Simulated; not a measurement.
# AlMgH₃ (singlet): one geometry, many settings at scale of all distances = 1.315

What do other methods and options give for AlMgH₃ (singlet) at this geometry, and how long do they take?

The runs use an electronic-structure code, Gaussian basis; the settings change from run to run.

23 further runs of the same task are left out: 1 for a known fault of the program, 16 that didn't finish, 6 set aside as unsound or not needed.

### 1 The geometry

The geometry derives from a PBE0/def2-TZVP stationary point (not a proven minimum). All distances are scaled together.

5 atoms, charge 0, spin multiplicity 1.

Atoms are counted from 1 here; the program's logs count them from 0.

No contacts short enough for the rule that draws bonds.

### 2 CISD/def2-SVP

Contents of in.yaml:

```yaml
crystal:
  periodic: [false, false, false]
  atoms:
    - {symbol: Al, position_ang: [0.000000, 0.000000, 1.678704]}
    - {symbol: Mg, position_ang: [0.000000, 0.000000, -1.925661]}
    - {symbol: H, position_ang: [0.000000, 1.758033, 2.839572]}
    - {symbol: H, position_ang: [0.000000, -1.758033, 2.839572]}
    - {symbol: H, position_ang: [0.000000, 0.000000, -4.181857]}
basis:
  gaussian: {orbitals: def2-SVP}
correlation: {active_space: {ras: {orbitals: [4, 0, 37], electrons: 8, max_holes: 2, max_particles: 2}, fixed_orbitals: true}}
output: {forces: true}
```

Launch:

```bash
$ dft run in.yaml --threads 1 --pin off --events-out ev --progress --plain --max-ram 2393MiB
```

Log:

```text
Functional definition: HF
  name "HF"
  cite "Fock, Z. Phys. 61, 126 (1930) doi:10.1007/BF01340294"
  parent pbe
  exchange = exact_x
  correlation = 0
455 factors; integrals over basis functions are off by at most 1.2e-3 eV
mean field evaluation 1: about -12051.7676 eV, gradient 1.0e1 eV
mean field evaluation 2: about -12051.7718 eV, gradient 1.0e1 eV
mean field evaluation 4: about -12053.0429 eV, gradient 1.3e0 eV
mean field evaluation 8: about -12053.0690 eV, gradient 3.2e-4 eV
mean field evaluation 16: about -12040.7998 eV, gradient 1.1e-1 eV
mean field evaluation 32: about -12036.0989 eV, gradient 1.5e1 eV
mean field -12053.06901295 eV, -442.9421163623 hartree, gradient 2.9e-6 eV, S^2 0.000000; 5 other end points of the search recorded, 0 dependent functions left out
reference -12053.06901295 eV, -442.9421163623 hartree; 14, 14 occupied and 37, 37 virtual orbitals, 455 factors
state -12056.59501630 eV, -443.0716945953 hartree
the calculation of the forces begins
Total energy: -12056.59501630 eV, -443.0716945953 hartree
Atom 0 at     0.000000     0.000000     1.678704 Å, force     0.000000     0.000000     1.549971 eV/Å
Atom 1 at     0.000000     0.000000    -1.925661 Å, force    -0.000000     0.000000    -0.698841 eV/Å
Atom 2 at     0.000000     1.758033     2.839572 Å, force     0.000000    -2.190849    -1.446568 eV/Å
Atom 3 at     0.000000    -1.758033     2.839572 Å, force    -0.000000     2.190849    -1.446568 eV/Å
Atom 4 at     0.000000     0.000000    -4.181857 Å, force     0.000000     0.000000     2.042007 eV/Å
Dipole moment:     0.000000     0.000000    -0.313327 e Å
```

Wall time 1.8 s (1 thread of Arm Neoverse V1, shared host).

From the report: 8,895 determinants.

### 3 MRCISD+Q(relaxed)(4,4)/6-31G

in.yaml: that of step 2 with these lines changed.

```diff
@@ -9,4 +9,4 @@
 basis:
-  gaussian: {orbitals: def2-SVP}
-correlation: {active_space: {ras: {orbitals: [4, 0, 37], electrons: 8, max_holes: 2, max_particles: 2}, fixed_orbitals: true}}
-output: {forces: true}
+  gaussian: {orbitals: 6-31G}
+correlation: {method: fic_mrcisd_q_relaxed, electrons: outside_noble_gas, active_space: {window: {electrons: 4, orbitals: 4}, states: [{multiplicity: 1, weights: [1, 1, 0.5]}, {multiplicity: 3, weights: [1]}], root: 2}}
+accuracy: high
```

The command is unchanged.

Log:

```text
Functional definition: HF
  name "HF"
  cite "Fock, Z. Phys. 61, 126 (1930) doi:10.1007/BF01340294"
  parent pbe
  exchange = exact_x
  correlation = 0
706 factors; integrals over basis functions are off by at most 3.5e-9 eV
mean field evaluation 1: about -12054.7545 eV, gradient 9.6e0 eV
mean field evaluation 2: about -12054.7643 eV, gradient 9.6e0 eV
mean field evaluation 4: about -12055.9395 eV, gradient 1.2e0 eV
mean field evaluation 8: about -12055.9623 eV, gradient 3.1e-4 eV
mean field evaluation 16: about -12041.8890 eV, gradient 5.1e0 eV
mean field evaluation 32: about -12044.4234 eV, gradient 3.1e0 eV
mean field -12055.96225311 eV, -443.0484409770 hartree, gradient 2.3e-8 eV, S^2 0.000000; 4 other end points of the search recorded, 0 dependent functions left out; unrestricted orbitals would lower it
[... 1 line left out ...]
state -12057.01801352 eV, -443.0872394567 hartree
state -12053.25142503 eV, -442.9488198827 hartree
state -12052.62344313 eV, -442.9257419734 hartree
contracted CI cycle   1: correlation 0.00000000 eV, 0.0000000000 hartree, residual 7.33e0 eV
contracted CI cycle   2: correlation -1.81441519 eV, -0.0666785284 hartree, residual 1.94e0 eV
contracted CI cycle   3: correlation -1.96281143 eV, -0.0721319897 hartree, residual 8.13e-1 eV
contracted CI cycle   4: correlation -1.98367203 eV, -0.0728986025 hartree, residual 3.48e-1 eV
contracted CI cycle   5: correlation -1.98833362 eV, -0.0730699129 hartree, residual 1.91e-1 eV
contracted CI cycle   6: correlation -1.98958632 eV, -0.0731159486 hartree, residual 9.68e-2 eV
contracted CI cycle   7: correlation -1.98990198 eV, -0.0731275490 hartree, residual 4.54e-2 eV
contracted CI cycle   8: correlation -1.98996207 eV, -0.0731297573 hartree, residual 1.83e-2 eV
contracted CI cycle   9: correlation -1.98997341 eV, -0.0731301738 hartree, residual 7.18e-3 eV
contracted CI cycle  10: correlation -1.98997513 eV, -0.0731302371 hartree, residual 3.08e-3 eV
contracted CI cycle  11: correlation -1.98997547 eV, -0.0731302495 hartree, residual 1.45e-3 eV
contracted CI cycle  12: correlation -1.98997555 eV, -0.0731302525 hartree, residual 7.89e-4 eV
contracted CI cycle  13: correlation -1.98997557 eV, -0.0731302533 hartree, residual 3.08e-4 eV
contracted CI cycle  14: correlation -1.98997557 eV, -0.0731302534 hartree, residual 1.26e-4 eV
contracted CI cycle  15: correlation -1.98997557 eV, -0.0731302534 hartree, residual 6.33e-5 eV
contracted CI cycle  16: correlation -1.98997557 eV, -0.0731302535 hartree, residual 3.05e-5 eV
contracted CI cycle  17: correlation -1.98997557 eV, -0.0731302535 hartree, residual 1.10e-5 eV
contracted CI cycle  18: correlation -1.98997557 eV, -0.0731302535 hartree, residual 4.68e-6 eV
state -12057.01801352 eV, -443.0872394567 hartree; corrected -12059.21336188 eV, -443.1679170208 hartree
contracted CI cycle   1: correlation 0.00000000 eV, 0.0000000000 hartree, residual 7.61e0 eV
contracted CI cycle   2: correlation -2.19613514 eV, -0.0807064779 hartree, residual 2.25e0 eV
contracted CI cycle   3: correlation -2.25247746 eV, -0.0827770198 hartree, residual 3.10e0 eV
contracted CI cycle   4: correlation -2.20456429 eV, -0.0810162432 hartree, residual 2.19e0 eV
contracted CI cycle   5: correlation -2.32251726 eV, -0.0853509352 hartree, residual 3.45e0 eV
contracted CI cycle   6: correlation -2.21606038 eV, -0.0814387169 hartree, residual 2.16e0 eV
contracted CI cycle   7: correlation -2.32786559 eV, -0.0855474827 hartree, residual 2.64e0 eV
contracted CI cycle   8: correlation -2.26404284 eV, -0.0832020396 hartree, residual 1.91e0 eV
contracted CI cycle   9: correlation -2.32705711 eV, -0.0855177713 hartree, residual 2.22e0 eV
contracted CI cycle  10: correlation -2.30510141 eV, -0.0847109145 hartree, residual 1.90e0 eV
contracted CI cycle  11: correlation -2.32661569 eV, -0.0855015497 hartree, residual 2.10e0 eV
contracted CI cycle  12: correlation -2.31517906 eV, -0.0850812611 hartree, residual 2.04e0 eV
[... 898 lines left out ...]
contracted CI cycle  33: correlation -3.00218513 eV, -0.1103282685 hartree, residual 5.75e-5 eV
contracted CI cycle  34: correlation -3.00218513 eV, -0.1103282685 hartree, residual 4.24e-5 eV
contracted CI cycle  35: correlation -3.00218513 eV, -0.1103282685 hartree, residual 3.08e-5 eV
contracted CI cycle  36: correlation -3.00218513 eV, -0.1103282685 hartree, residual 3.23e-5 eV
contracted CI cycle  37: correlation -3.00218513 eV, -0.1103282685 hartree, residual 2.89e-5 eV
contracted CI cycle  38: correlation -3.00218513 eV, -0.1103282685 hartree, residual 2.50e-5 eV
contracted CI cycle  39: correlation -3.00218513 eV, -0.1103282685 hartree, residual 3.11e-5 eV
contracted CI cycle  40: correlation -3.00218513 eV, -0.1103282685 hartree, residual 2.82e-5 eV
contracted CI cycle  41: correlation -3.00218513 eV, -0.1103282685 hartree, residual 1.33e-5 eV
contracted CI cycle  42: correlation -3.00218513 eV, -0.1103282685 hartree, residual 7.81e-6 eV
contracted CI cycle  43: correlation -3.00218513 eV, -0.1103282685 hartree, residual 4.59e-6 eV
contracted CI cycle  44: correlation -3.00218513 eV, -0.1103282685 hartree, residual 3.28e-6 eV
contracted CI cycle  45: correlation -3.00218513 eV, -0.1103282685 hartree, residual 3.15e-6 eV
contracted CI cycle  46: correlation -3.00218513 eV, -0.1103282685 hartree, residual 1.49e-6 eV
contracted CI cycle  47: correlation -3.00218513 eV, -0.1103282685 hartree, residual 7.28e-7 eV
contracted CI cycle  48: correlation -3.00218513 eV, -0.1103282685 hartree, residual 1.31e-6 eV
contracted CI cycle  49: correlation -3.00218513 eV, -0.1103282685 hartree, residual 4.52e-6 eV
contracted CI cycle  50: correlation -3.00218513 eV, -0.1103282685 hartree, residual 2.56e-7 eV
contracted CI cycle  51: correlation -3.00218513 eV, -0.1103282685 hartree, residual 1.26e-7 eV
contracted CI cycle  52: correlation -3.00218513 eV, -0.1103282685 hartree, residual 1.10e-7 eV
contracted CI cycle  53: correlation -3.00218513 eV, -0.1103282685 hartree, residual 9.66e-8 eV
contracted CI cycle  54: correlation -3.00218513 eV, -0.1103282685 hartree, residual 5.56e-8 eV
state -12052.03048175 eV, -442.9039510446 hartree; corrected -12055.86239245 eV, -443.0447711654 hartree
state -12054.93278059 eV, -443.0106085599 hartree
contracted CI cycle   1: correlation 0.00000000 eV, 0.0000000000 hartree, residual 8.06e0 eV
contracted CI cycle   2: correlation -2.29767692 eV, -0.0844380695 hartree, residual 2.15e0 eV
contracted CI cycle   3: correlation -2.50639680 eV, -0.0921083836 hartree, residual 7.59e-1 eV
contracted CI cycle   4: correlation -2.53607412 eV, -0.0931990051 hartree, residual 3.70e-1 eV
contracted CI cycle   5: correlation -2.54494941 eV, -0.0935251658 hartree, residual 2.01e-1 eV
contracted CI cycle   6: correlation -2.54682915 eV, -0.0935942451 hartree, residual 8.49e-2 eV
contracted CI cycle   7: correlation -2.54715481 eV, -0.0936062128 hartree, residual 3.62e-2 eV
contracted CI cycle   8: correlation -2.54721309 eV, -0.0936083546 hartree, residual 1.68e-2 eV
contracted CI cycle   9: correlation -2.54722479 eV, -0.0936087844 hartree, residual 6.53e-3 eV
contracted CI cycle  10: correlation -2.54722662 eV, -0.0936088519 hartree, residual 2.97e-3 eV
contracted CI cycle  11: correlation -2.54722698 eV, -0.0936088648 hartree, residual 1.15e-3 eV
contracted CI cycle  12: correlation -2.54722703 eV, -0.0936088666 hartree, residual 4.24e-4 eV
contracted CI cycle  13: correlation -2.54722703 eV, -0.0936088669 hartree, residual 1.45e-4 eV
contracted CI cycle  14: correlation -2.54722703 eV, -0.0936088669 hartree, residual 6.50e-5 eV
contracted CI cycle  15: correlation -2.54722703 eV, -0.0936088669 hartree, residual 2.51e-5 eV
contracted CI cycle  16: correlation -2.54722703 eV, -0.0936088669 hartree, residual 9.58e-6 eV
contracted CI cycle  17: correlation -2.54722703 eV, -0.0936088669 hartree, residual 3.57e-6 eV
contracted CI cycle  18: correlation -2.54722703 eV, -0.0936088669 hartree, residual 1.34e-6 eV
contracted CI cycle  19: correlation -2.54722703 eV, -0.0936088669 hartree, residual 5.30e-7 eV
state -12054.93278059 eV, -443.0106085599 hartree; corrected -12057.92120057 eV, -443.1204309685 hartree
state -12056.47384670 eV, -443.0672416946 hartree; corrected -12059.22668635 eV, -443.1684066860 hartree
state -12053.60454885 eV, -442.9617969436 hartree; corrected -12056.90992315 eV, -443.0832672086 hartree
state -12052.03048175 eV, -442.9039510446 hartree; corrected -12055.86239245 eV, -443.0447711654 hartree
state -12054.93278059 eV, -443.0106085599 hartree; corrected -12057.92120057 eV, -443.1204309685 hartree
WARN: the results are in doubt because another end's mean lies 0.298 eV lower, and its corrected mean 0.332 eV higher
Total energy: -12055.86239245 eV, -443.0447711654 hartree
In doubt: another end's mean lies 0.298 eV lower, and its corrected mean 0.332 eV higher
```

Run time: 12 s. Hardware: 1 thread of Arm Neoverse V1, shared host.

From the report: 18 determinants; active occupations (of the averaged states) 1.97, 1.20, 0.52, 0.30. The program marks this result as in doubt; its last lines say why.

### 4 CCSD(T) on UHF/6-31G*

Contents of in.yaml:

```yaml
crystal:
  periodic: [false, false, false]
  atoms:
    - {symbol: Al, position_ang: [0.000000, 0.000000, 1.678704]}
    - {symbol: Mg, position_ang: [0.000000, 0.000000, -1.925661]}
    - {symbol: H, position_ang: [0.000000, 1.758033, 2.839572]}
    - {symbol: H, position_ang: [0.000000, -1.758033, 2.839572]}
    - {symbol: H, position_ang: [0.000000, 0.000000, -4.181857]}
basis:
  gaussian: {orbitals: "6-31G*"}
magnetization: {spin_polarized: true, initial_magnetization: 0}
correlation: {method: ccsd_t, electrons: all}
accuracy: high
scf: {lower_state_search: off}
```

The command is unchanged.

Log (excerpt; [...] marks lines left out):

```text
Functional definition: HF
  name "HF"
  cite "Fock, Z. Phys. 61, 126 (1930) doi:10.1007/BF01340294"
  parent pbe
[...]
813 factors; integrals over basis functions are off by at most 4.5e-9 eV
[...]
mean field -12056.35775684 eV, -443.0629754710 hartree, gradient 3.4e-8 eV, S^2 0.000000; 0 other end points of the search recorded, 0 dependent functions left out
reference -12056.35775684 eV, -443.0629754710 hartree; 14, 14 occupied and 30, 30 virtual orbitals, 813 factors
second order -2.75011424 eV of doubles, -0.00000000 eV of singles
cycle   1  -3.35895861 eV  change   -6.1e-1 eV  update   1.1e-1
[...]
cycle  30  -3.86724910 eV  change   -1.8e-9 eV  update  9.2e-10
perturbative correction -0.14323088 eV, -0.0052636379 hartree
Total energy: -12060.36823682 eV, -443.2103578920 hartree
Checks for a lower state left out: stability, starts, cluster_reference, orbital_swaps, neighbouring_geometries, increment
```

It took 7.5 s on 1 thread of Arm Neoverse V1, shared host.

From the report: ⟨S²⟩ of the determinant 0.000 (pure singlet: 0.00); correlation -4.0105 eV; T1 0.017; largest double amplitude 0.18.

### 5 The runs in one table

 † marks a result that the program doubts.

```csv
level,correlated,functions,energy (eV),time
CISD/def2-SVP,outside noble gas,51,-12056.5950,1.8 s
"MRCISD+Q(relaxed)(4,4)/6-31G (excited root 2 of an average) †",outside noble gas,32,-12055.8624,12 s
CCSD(T) on UHF/6-31G*,all,44,-12060.3682,7.5 s
```

### 6 Outcome

| quantity | value |
| --- | --- |
| runs | 3 |
| quickest | CISD/def2-SVP, 1.8 s |
| slowest | MRCISD+Q(relaxed)(4,4)/6-31G (excited root 2 of an average) †, 12 s |

Total energies in different bases, with other cores or another treatment of relativity can't be set against each other. MRCISD+Q(relaxed)(4,4)/6-31G (excited root 2 of an average) † took 7 times as long as CISD/def2-SVP; the jobs differ in more than the method.
